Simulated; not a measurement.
BeS (zinc blende, F-43m), PBE (plane waves, PAW), all energies at zero smearing, with the estimated change up to a 700 eV cutoff added, with one set of potentials and settings (totals compare only within such a set). Cell of 2 atoms (1 S, 1 Be): -996.966 eV.

| element | reference phase | E (eV/atom) |
|---|---|---|
| S | Fddd, 32 atoms in the cell | -902.0599 |
| Be | P6_3/mmc, 2 atoms in the cell | -92.7620 |

Formation energy per atom, worked out: (-996.966 − 1×(-902.0599) − 1×(-92.7620))/2 = -1.072 eV/atom (-103 kJ per mol of atoms), at 0 K, without zero-point energy or fitted corrections.

Measured, for comparison: ΔH_f (eV/atom) -1.21 [room temperature; 298 K; as given in Yubo Zhang, Daniil A. Kitchaev, Julia Yang et al., npj Computational Materials (2018), doi:10.1038/s41524-018-0065-z] against -1.07. The calculation is for a static lattice.

The PBE relaxation kept the symmetry of its start; phonons on a q-mesh show no instability. The references are the lowest solids computed at this level, not always the standard phases.

Potentials: the later of the program's two PAW sets.
